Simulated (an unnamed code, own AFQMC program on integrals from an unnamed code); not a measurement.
# CHBSi (singlet): quantum Monte Carlo beside coupled cluster, cc-pVDZ

How near does AFQMC come to the top of the ladder for CHBSi (singlet)?

Program: unnamed code, Gaussian basis, and an in-house AFQMC program on its integrals; all values are calculated. Level of theory: cc-pVDZ, frozen cores. These are calculated values, not measurements.

The runs, in order: PBE (unrestricted); r2SCAN (unrestricted); PBE0 (unrestricted); B3LYP (unrestricted); wB97M-V (unrestricted); B2PLYP (unrestricted); CCSD(T) on RHF; CCSDT(Q) on RHF; CCSD(T) on RHF; CCSD(T) on RHF; Phaseless AFQMC, CISD trial on RHF; Free-projection AFQMC, CISD trial on RHF; UHF; CCSD(T) on UHF; CCSDT(Q) on UHF; Phaseless AFQMC, CISD trial on UHF; Phaseless AFQMC, single-determinant trial on UHF.

2 further runs of the same task are left out: 2 that didn't finish.

### 1 The system

The geometry is a PBE0/def2-TZVP stationary point (not a proven minimum).

4 atoms, charge 0, spin multiplicity 1.

Atoms are counted from 1 here; the program's logs count them from 0.

Bond lengths: C1–B2 1.338 Å, C1–H4 1.073 Å, B2–Si3 1.848 Å. Angles: B2–C1–H4 180.0°, C1–B2–Si3 180.0°.

Coordinates:

```
C     0.0000    0.0000    0.8627
B     0.0000    0.0000   -0.4752
Si    0.0000    0.0000   -2.3227
H     0.0000    0.0000    1.9352
```

### 2 PBE (unrestricted)

in.yaml

```yaml
crystal:
  periodic: [false, false, false]
  atoms:
    - {symbol: C, position_ang: [0.000000, 0.000000, 0.862700]}
    - {symbol: B, position_ang: [0.000000, 0.000000, -0.475200]}
    - {symbol: Si, position_ang: [0.000000, 0.000000, -2.322700]}
    - {symbol: H, position_ang: [0.000000, 0.000000, 1.935200]}
basis:
  gaussian: {orbitals: cc-pVDZ}
magnetization: {spin_polarized: true, initial_magnetization: 0}
hamiltonian: {xc: {name: PBE}}
output: {orbitals: {seedname: orbitals}}
```

Run with:

```bash
$ dft run in.yaml --threads 1 --pin off --events-out ev --progress --plain --max-ram 1843MiB
```

Log:

```text
Functional definition: PBE
  name "PBE"
  cite "Perdew, Burke & Ernzerhof, Phys. Rev. Lett. 77, 3865 (1996) doi:10.1103/PhysRevLett.77.3865"
  parent pbe
  parameter kappa = 0.804
  parameter beta = 0.06672455060314922
  exchange = pbe_x(kappa = kappa, mu = beta*pi^2/3)
  correlation = pbe_c(beta = beta)
630 factors; their error is unknown
mean field evaluation 1: about -9582.9831 eV, gradient 4.2e1 eV
mean field evaluation 2: about -9476.6514 eV, gradient 1.1e2 eV
mean field evaluation 4: about -9592.4734 eV, gradient 2.4e1 eV
mean field evaluation 8: about -9596.0195 eV, gradient 8.8e-2 eV
mean field evaluation 16: about -9596.0008 eV, gradient 2.5e-5 eV
mean field evaluation 32: about -9596.0008 eV, gradient 3.1e-6 eV
mean field -9596.00084145 eV, -352.6465265204 hartree, gradient 3.1e-6 eV, S^2 0.000000; 3 other end points of the search recorded, 0 dependent functions left out
reference -9596.00086757 eV, -352.6465274803 hartree; 13, 13 occupied and 38, 38 virtual orbitals, 630 factors
Total energy: -9596.00086757 eV, -352.6465274803 hartree
```

Wall time 1.5 s (1 thread of Arm Neoverse V2, shared host).

From the report: ⟨S²⟩ of the determinant 0.000 (pure singlet: 0.00).

### 3 r2SCAN (unrestricted)

in.yaml, as its differences from that of step 2:

```diff
@@ -10,3 +10,2 @@
 magnetization: {spin_polarized: true, initial_magnetization: 0}
-hamiltonian: {xc: {name: PBE}}
-output: {orbitals: {seedname: orbitals}}
+hamiltonian: {xc: {name: r2SCAN}}
```

Launched as before.

Log:

```text
Functional definition: r2SCAN
  name "r2SCAN"
  cite "Furness, Kaplan, Ning, Perdew & Sun, J. Phys. Chem. Lett. 11, 8208 (2020) doi:10.1021/acs.jpclett.0c02405"
  cite "Furness, Kaplan, Ning, Perdew & Sun, J. Phys. Chem. Lett. 11, 9248 (2020) doi:10.1021/acs.jpclett.0c03077"
  parent r2scan
  parameter k0 = 0.174
  parameter k1 = 0.065
  parameter a1 = 4.9479
  exchange = r2scan_x(k0 = k0, k1 = k1, a1 = a1)
  correlation = r2scan_c
630 factors; their error is unknown
mean field evaluation 1: about -9589.2118 eV, gradient 3.9e1 eV
mean field evaluation 2: about -9504.7643 eV, gradient 9.2e1 eV
mean field evaluation 4: about -9599.5309 eV, gradient 1.1e1 eV
mean field evaluation 8: about -9600.4234 eV, gradient 3.1e-2 eV
mean field evaluation 16: about -9600.4236 eV, gradient 5.6e-1 eV
mean field evaluation 32: about -9600.3844 eV, gradient 1.1e0 eV
mean field -9600.42874884 eV, -352.8092491155 hartree, gradient 3.6e-5 eV, S^2 0.295924; 5 other end points of the search recorded, 0 dependent functions left out
reference -9600.42875781 eV, -352.8092494452 hartree; 13, 13 occupied and 38, 38 virtual orbitals, 630 factors
Total energy: -9600.42875781 eV, -352.8092494452 hartree
```

Wall time 8.5 s (1 thread of Arm Neoverse V2, shared host).

From the report: ⟨S²⟩ of the determinant 0.296 (pure singlet: 0.00).

### 4 PBE0 (unrestricted)

in.yaml, as its differences from that of step 3:

```diff
@@ -10,2 +10,3 @@
 magnetization: {spin_polarized: true, initial_magnetization: 0}
-hamiltonian: {xc: {name: r2SCAN}}
+hamiltonian: {xc: {name: PBE0}}
+output: {orbitals: {seedname: orbitals}}
```

Launched as before.

Log, cut to the lines that bear on the results:

```text
Functional definition: PBE0
  name "PBE0"
  cite "Adamo & Barone, J. Chem. Phys. 110, 6158 (1999) doi:10.1063/1.478522"
  cite "Perdew, Burke & Ernzerhof, Phys. Rev. Lett. 77, 3865 (1996) doi:10.1103/PhysRevLett.77.3865"
  parent pbe
[...]
495 factors; integrals over basis functions are off by at most 1.3e-3 eV
[...]
mean field -9596.59832803 eV, -352.6684837471 hartree, gradient 7.9e-6 eV, S^2 0.352529; 5 other end points of the search recorded, 0 dependent functions left out
reference -9596.59834870 eV, -352.6684845066 hartree; 13, 13 occupied and 38, 38 virtual orbitals, 495 factors
Total energy: -9596.59834870 eV, -352.6684845066 hartree
```

It took 3.6 s on 1 thread of Arm Neoverse V2, shared host.

From the report: ⟨S²⟩ of the determinant 0.353 (pure singlet: 0.00).

### 5 B3LYP (unrestricted)

in.yaml, as its differences from that of step 4:

```diff
@@ -10,3 +10,2 @@
 magnetization: {spin_polarized: true, initial_magnetization: 0}
-hamiltonian: {xc: {name: PBE0}}
-output: {orbitals: {seedname: orbitals}}
+hamiltonian: {xc: {name: B3LYP}}
```

Same command.

Log, cut to the lines that bear on the results:

```text
Functional definition: B3LYP
  name "B3LYP"
  cite "Stephens, Devlin, Chabalowski & Frisch, J. Phys. Chem. 98, 11623 (1994) doi:10.1021/j100096a001"
  cite "Becke, Phys. Rev. A 38, 3098 (1988) doi:10.1103/PhysRevA.38.3098"
  cite "Lee, Yang & Parr, Phys. Rev. B 37, 785 (1988) doi:10.1103/PhysRevB.37.785"
  cite "Vosko, Wilk & Nusair, Can. J. Phys. 58, 1200 (1980) doi:10.1139/p80-159"
[...]
495 factors; integrals over basis functions are off by at most 1.3e-3 eV
[...]
mean field -9603.01271527 eV, -352.9042081302 hartree, gradient 5.1e-6 eV, S^2 0.060498; 5 other end points of the search recorded, 0 dependent functions left out
reference -9603.01290478 eV, -352.9042150949 hartree; 13, 13 occupied and 38, 38 virtual orbitals, 495 factors
Total energy: -9603.01290478 eV, -352.9042150949 hartree
```

Run time: 4.1 s. Hardware: 1 thread of Arm Neoverse V2, shared host.

From the report: ⟨S²⟩ of the determinant 0.060 (pure singlet: 0.00).

### 6 wB97M-V (unrestricted)

in.yaml, as its differences from that of step 5:

```diff
@@ -10,2 +10,3 @@
 magnetization: {spin_polarized: true, initial_magnetization: 0}
-hamiltonian: {xc: {name: B3LYP}}
+hamiltonian: {xc: {name: wB97M-V}}
+output: {orbitals: {seedname: orbitals}}
```

Launched as before.

Log, cut to the lines that bear on the results:

```text
Functional definition: wB97M-V
  name "wB97M-V"
  cite "Mardirossian & Head-Gordon, J. Chem. Phys. 144, 214110 (2016) doi:10.1063/1.4952647"
  cite "Becke, J. Chem. Phys. 107, 8554 (1997) doi:10.1063/1.475007"
  cite "Vydrov & Van Voorhis, J. Chem. Phys. 133, 244103 (2010) doi:10.1063/1.3521275"
  # Of w^i u^j: cxij and so on, Table III.
[...]
  gx(w, u) = 1 - cx + cx01*u + cx10*w
  gss(w, u) = css00 + css04*u^4 + css10*w + css20*w^2 + css43*w^4*u^3
  gos(w, u) = cos00 + cos10*w + (cos20 + cos21*u)*w^2 + (cos60 + cos61*u)*w^6
[...]
      + integral(e_c_pw_mod_opposite_spin*gos(b97_w_opposite, b97_u_opposite)) + vv10(b, c)
495 factors; integrals over basis functions are off by at most 1.3e-3 eV
168 factors; integrals over basis functions are off by at most 1.7e-5 eV
[...]
mean field -9600.92847221 eV, -352.8276136108 hartree, gradient 2.2e-5 eV, S^2 0.280367; 4 other end points of the search recorded, 0 dependent functions left out
reference -9600.92850435 eV, -352.8276147917 hartree; 13, 13 occupied and 38, 38 virtual orbitals, 495 factors
Total energy: -9600.92850435 eV, -352.8276147917 hartree
```

Run time: 14 s. Hardware: 1 thread of Arm Neoverse V2, shared host.

From the report: ⟨S²⟩ of the determinant 0.280 (pure singlet: 0.00).

### 7 B2PLYP (unrestricted)

in.yaml, as its differences from that of step 6:

```diff
@@ -10,3 +10,3 @@
 magnetization: {spin_polarized: true, initial_magnetization: 0}
-hamiltonian: {xc: {name: wB97M-V}}
-output: {orbitals: {seedname: orbitals}}
+hamiltonian: {xc: {name: B2PLYP}}
+correlation: {electrons: outside_noble_gas}
```

The command is unchanged.

Log, cut to the lines that bear on the results:

```text
Functional definition: B2PLYP
  name "B2PLYP"
  cite "Grimme, J. Chem. Phys. 124, 034108 (2006) doi:10.1063/1.2148954"
  cite "Becke, Phys. Rev. A 38, 3098 (1988) doi:10.1103/PhysRevA.38.3098"
  cite "Lee, Yang & Parr, Phys. Rev. B 37, 785 (1988) doi:10.1103/PhysRevB.37.785"
[...]
495 factors; integrals over basis functions are off by at most 1.3e-3 eV
[...]
mean field -9594.38482056 eV, -352.5871388480 hartree, gradient 4.0e-6 eV, S^2 0.752343; 15 other end points of the search recorded, 0 dependent functions left out
7 core orbitals not correlated: weight in the atoms' cores, before any rotation towards them, 1.000 or more for the frozen orbitals, at most 0.000 for the correlated occupied ones
reference -9594.38494548 eV, -352.5871434388 hartree; 6, 6 occupied and 38, 38 virtual orbitals, 495 factors
second order -9.09324966 eV of doubles, -0.00000000 eV of singles
Total energy: -9596.84012289 eV, -352.6773695444 hartree
```

Run time: 15 s. Hardware: 1 thread of Arm Neoverse V2, shared host.

From the report: ⟨S²⟩ of the determinant 0.752 (pure singlet: 0.00). The determinant is far from a pure spin state, so its energy mixes those of several spin states (harmless only where they are near-degenerate, as at dissociation).

### 8 CCSD(T) on RHF

in.yaml, as its differences from that of step 7:

```diff
@@ -9,4 +9,3 @@
   gaussian: {orbitals: cc-pVDZ}
-magnetization: {spin_polarized: true, initial_magnetization: 0}
-hamiltonian: {xc: {name: B2PLYP}}
-correlation: {electrons: outside_noble_gas}
+magnetization: {spin_polarized: false}
+correlation: {method: ccsd_t, electrons: outside_noble_gas, hamiltonian_folder: ham}
```

Same command.

Log, cut to the lines that bear on the results:

```text
Functional definition: HF
  name "HF"
  cite "Fock, Z. Phys. 61, 126 (1930) doi:10.1007/BF01340294"
  parent pbe
[...]
495 factors; integrals over basis functions are off by at most 1.3e-3 eV
[...]
mean field -9575.09614124 eV, -351.8782929573 hartree, gradient 3.2e-6 eV, S^2 0.000000; 5 other end points of the search recorded, 0 dependent functions left out; unrestricted orbitals would lower it
determinant -9575.09614124 eV, -351.8782929573 hartree, with singles and doubles -9583.91982271 eV, -352.2025572704 hartree
determinant -9570.43977526 eV, -351.7071746636 hartree, with singles and doubles -9577.85644426 eV, -351.9797322223 hartree
unrestricted determinant -9576.13788047 eV, -351.9165761679 hartree, S^2 1.3107
7 core orbitals not correlated: weight in the atoms' cores, before any rotation towards them, 1.000 or more for the frozen orbitals, at most 0.000 for the correlated occupied ones
reference -9575.09614124 eV, -351.8782929573 hartree; 6, 6 occupied and 38, 38 virtual orbitals, 495 factors
second order -8.40625995 eV of doubles, -0.00000000 eV of singles
cycle   1  -8.82545435 eV  change   -1.8e-3 eV  update   1.9e-3
[...]
cycle   7  -8.82557003 eV  change   -3.7e-6 eV  update   4.2e-6
perturbative correction -0.68635804 eV, -0.0252231926 hartree
Total energy: -9584.60806931 eV, -352.2278498663 hartree
```

Run time: 1.4 s. Hardware: 1 thread of Arm Neoverse V2, shared host.

From the report: correlation -9.5119 eV; T1 0.031; largest double amplitude 0.12.

This run also writes the integrals to the folder ham.

### 9 CCSDT(Q) on RHF

in.yaml, as its differences from that of step 8:

```diff
@@ -10,2 +10,2 @@
 magnetization: {spin_polarized: false}
-correlation: {method: ccsd_t, electrons: outside_noble_gas, hamiltonian_folder: ham}
+correlation: {method: ccsdt_q, electrons: outside_noble_gas}
```

Same command.

Log, cut to the lines that bear on the results:

```text
Functional definition: HF
  name "HF"
  cite "Fock, Z. Phys. 61, 126 (1930) doi:10.1007/BF01340294"
  parent pbe
[...]
912 factors; integrals over basis functions are off by at most 1.9e-7 eV
[...]
mean field -9575.09616178 eV, -351.8782937123 hartree, gradient 1.3e-6 eV, S^2 0.000000; 5 other end points of the search recorded, 0 dependent functions left out; unrestricted orbitals would lower it
determinant -9575.09616178 eV, -351.8782937123 hartree, with singles and doubles -9583.91984872 eV, -352.2025582264 hartree
determinant -9570.43979029 eV, -351.7071752161 hartree, with singles and doubles -9577.85647097 eV, -351.9797332038 hartree
unrestricted determinant -9576.13790275 eV, -351.9165769866 hartree, S^2 1.3107
7 core orbitals not correlated: weight in the atoms' cores, before any rotation towards them, 1.000 or more for the frozen orbitals, at most 0.000 for the correlated occupied ones
reference -9575.09616178 eV, -351.8782937123 hartree; 6, 6 occupied and 38, 38 virtual orbitals, 912 factors
second order -8.40628339 eV of doubles, -0.00000000 eV of singles
cycle   1  -8.15414405 eV  change    2.5e-1 eV  update   2.1e-1
[...]
cycle  19  -9.52269129 eV  change    6.0e-7 eV  update   5.1e-7
perturbative correction -0.12571634 eV, -0.0046199901 hartree
Total energy: -9584.74456941 eV, -352.2328661525 hartree
```

Run time: 14 s. Hardware: 1 thread of Arm Neoverse V2, shared host; peak memory 0.32 GiB.

From the report: correlation -9.6484 eV; T1 0.038; largest double amplitude 0.17.

### 10 CCSD(T) on RHF

in.yaml, as its differences from that of step 9:

```diff
@@ -8,4 +8,4 @@
 basis:
-  gaussian: {orbitals: cc-pVDZ}
+  gaussian: {orbitals: def2-TZVPP}
 magnetization: {spin_polarized: false}
-correlation: {method: ccsdt_q, electrons: outside_noble_gas}
+correlation: {method: ccsd_t, electrons: outside_noble_gas}
```

Same command.

Log, cut to the lines that bear on the results:

```text
Functional definition: HF
  name "HF"
  cite "Fock, Z. Phys. 61, 126 (1930) doi:10.1007/BF01340294"
  parent pbe
[...]
714 factors; integrals over basis functions are off by at most 1.2e-3 eV
[...]
mean field -9575.69832186 eV, -351.9004226869 hartree, gradient 9.9e-6 eV, S^2 0.000000; 2 other end points of the search recorded, 0 dependent functions left out; unrestricted orbitals would lower it
[...]
unrestricted determinant -9576.73320316 eV, -351.9384538733 hartree, S^2 1.3191
7 core orbitals not correlated: weight in the atoms' cores, before any rotation towards them, 1.000 or more for the frozen orbitals, at most 0.000 for the correlated occupied ones
reference -9575.69832186 eV, -351.9004226869 hartree; 6, 6 occupied and 105, 105 virtual orbitals, 714 factors
second order -9.92572795 eV of doubles, -0.00000000 eV of singles
cycle   1  -9.48035117 eV  change    4.5e-1 eV  update   1.8e-1
[...]
cycle  12  -10.19675389 eV  change    2.9e-7 eV  update   3.6e-6
perturbative correction -0.85884046 eV, -0.0315618047 hartree
Total energy: -9586.75391621 eV, -352.3067082855 hartree
```

It took 15 s on 1 thread of Arm Neoverse V2, shared host; peak memory 0.37 GiB.

From the report: correlation -11.0556 eV; T1 0.031; largest double amplitude 0.11.

### 11 CCSD(T) on RHF

in.yaml, as its differences from that of step 10:

```diff
@@ -8,3 +8,3 @@
 basis:
-  gaussian: {orbitals: def2-TZVPP}
+  gaussian: {orbitals: "def2-QZVPP.json"}
 magnetization: {spin_polarized: false}
```

Launched as before.

Log, cut to the lines that bear on the results:

```text
Functional definition: HF
  name "HF"
  cite "Fock, Z. Phys. 61, 126 (1930) doi:10.1007/BF01340294"
  parent pbe
[...]
1282 factors; integrals over basis functions are off by at most 1.3e-3 eV
[...]
mean field -9575.97873561 eV, -351.9107277020 hartree, gradient 1.7e-6 eV, S^2 0.000000; 2 other end points of the search recorded, 0 dependent functions left out; unrestricted orbitals would lower it
[...]
unrestricted determinant -9577.01495742 eV, -351.9488081512 hartree, S^2 1.3212
7 core orbitals not correlated: weight in the atoms' cores, before any rotation towards them, 1.000 or more for the frozen orbitals, at most 0.000 for the correlated occupied ones
reference -9575.97873561 eV, -351.9107277020 hartree; 6, 6 occupied and 201, 201 virtual orbitals, 1282 factors
second order -10.49434494 eV of doubles, -0.00000000 eV of singles
cycle   1  -9.87465368 eV  change    6.2e-1 eV  update   1.9e-1
[...]
cycle  12  -10.61176213 eV  change   -3.5e-6 eV  update   3.7e-6
perturbative correction -0.90643436 eV, -0.0333108482 hartree
Total energy: -9587.49693209 eV, -352.3340136155 hartree
```

It took 75 s on 1 thread of Arm Neoverse V2, shared host; peak memory 1.5 GiB.

From the report: correlation -11.5182 eV; T1 0.031; largest double amplitude 0.11.

### 12 Phaseless AFQMC, CISD trial on RHF

It reads the integrals that the CCSD(T) run on this determinant wrote.

Run with:

```bash
$ afqmc ham --method phaseless --trial cisd --walkers 60 --populations 1 --least-time 40 --time-step 0.005 --steps-per-block 50 --equilibration-blocks 28 --max-blocks 300 --target-error 0.00042 --factor-cut 1e-05 --seed 857 --release-times 0.24,0.51,0.99,1.62,2.4 --release-step 0.03 --release-every 4 --taylor-order 6
```

Log:

```text
orbitals 44  electrons 6 6  factors 342 of 495
reference energy -351.87829296 Eh
CCSD correlation -0.32433343 Eh in 12 cycles, weight of the determinant in the CISD state 0.7928
energy of the start -352.202626 Eh
 block  time / (1/Eh)  mean weight  energy / Eh
     1     0.250  1.0017  -352.195998
     2     0.500  0.9991  -352.197059
     3     0.750  1.0004  -352.201059
     4     1.000  0.9979  -352.206600
     5     1.250  1.0028  -352.210552
     6     1.500  1.0004  -352.213488
     7     1.750  0.9985  -352.219877
     8     2.000  0.9987  -352.227143
     9     2.250  1.0008  -352.226501
    10     2.500  1.0021  -352.220613
    17     4.250  0.9998  -352.216953
    25     6.250  0.9974  -352.217649
    33     8.250  1.0015  -352.247037
    41    10.250  1.0002  -352.247579
    49    12.250  1.0003  -352.206923
    57    14.250  0.9995  -352.228470
    65    16.250  0.9971  -352.262942
    73    18.250  0.9979  -352.254766
    81    20.250  1.0013  -352.232467
    89    22.250  0.9998  -352.208275
    97    24.250  0.9998  -352.222134
   105    26.250  0.9966  -352.240137
   113    28.250  0.9993  -352.230436
   121    30.250  0.9996  -352.232660
   129    32.250  1.0018  -352.248308
   137    34.250  1.0018  -352.221962
   145    36.250  1.0011  -352.218147
   153    38.250  0.9985  -352.220386
   161    40.250  1.0013  -352.216485
   169    42.250  0.9999  -352.217919
   177    44.250  1.0032  -352.235553
   185    46.250  0.9955  -352.253473
   193    48.250  0.9993  -352.223537
   201    50.250  1.0018  -352.247425
   209    52.250  1.0007  -352.214163
   217    54.250  1.0005  -352.228905
   225    56.250  1.0008  -352.216447
   233    58.250  1.0002  -352.223520
   241    60.250  1.0018  -352.228588
   249    62.250  0.9983  -352.215847
   257    64.250  0.9977  -352.219467
   265    66.250  1.0003  -352.226399
   273    68.250  1.0017  -352.233667
   281    70.250  0.9995  -352.226308
   289    72.250  0.9983  -352.231895
   297    74.250  1.0014  -352.236421
   305    76.250  0.9986  -352.229627
   313    78.250  1.0002  -352.217303
   321    80.250  1.0001  -352.215407
blocks merged  error / Eh  count
     1  0.000857  300
     2  0.001077  150
     4  0.001287  75
     8  0.001574  37
    16  0.001919  18
    32  0.002302  9
released: time / (1/Eh)  energy / Eh  error  mean overlap
  0.24  -352.230952  0.002286  1.0113
  0.51  -352.231814  0.002130  1.0007
  0.99  -352.232673  0.001840  0.9920
  1.62  -352.228233  0.001959  1.0224
  2.40  -352.229839  0.001826  1.0172
energy -352.229269 +/- 0.001919 Eh
```

Hardware: 1 thread of Arm Neoverse V2, shared host.

Energy -9584.6467 ± 0.0522 eV. The run doesn't count as converged. Caveats: constraint bias not in the error; error above the target.

### 13 Free-projection AFQMC, CISD trial on RHF

It reads the integrals that the CCSD(T) run on this determinant wrote.

Run with:

```bash
$ afqmc ham --method free --trial cisd --walkers 60 --time-step 0.03 --max-blocks 80 --target-error 0.00042 --factor-cut 1e-05 --seed 5841 --times 0,0.21,0.42,0.81,1.2,1.8,2.4,3 --taylor-order 8
```

Log:

```text
orbitals 44  electrons 6 6  factors 342 of 495
reference energy -351.87829296 Eh
CCSD correlation -0.32433343 Eh in 12 cycles, weight of the determinant in the CISD state 0.7928
repeat  energy at the last time / Eh  error
    10  -352.227590  0.004086
    20  -352.230613  0.004871
    30  -352.231266  0.003427
    40  -352.229924  0.002635
    50  -352.227447  0.002304
    60  -352.228441  0.002148
    70  -352.227960  0.001972
    80  -352.227110  0.001846
time / (1/Eh)  energy / Eh  error  mean overlap
  0.00  -352.203083  0.000832  1.2646
  0.21  -352.211740  0.000778  1.2657
  0.42  -352.216916  0.000890  1.2650
  0.81  -352.221876  0.000938  1.2819
  1.20  -352.225585  0.001088  1.2873
  1.80  -352.228374  0.001422  1.2876
  2.40  -352.228721  0.001510  1.3190
  3.00  -352.227110  0.001846  1.3638
energy -352.227110 +/- 0.001846 Eh
```

Hardware: 1 thread of Arm Neoverse V2, shared host.

Energy -9584.5879 ± 0.0502 eV. The run doesn't count as converged. Caveats: remainder of the start not in the error; error above the target.

(Part 1 of 2 ends here.)
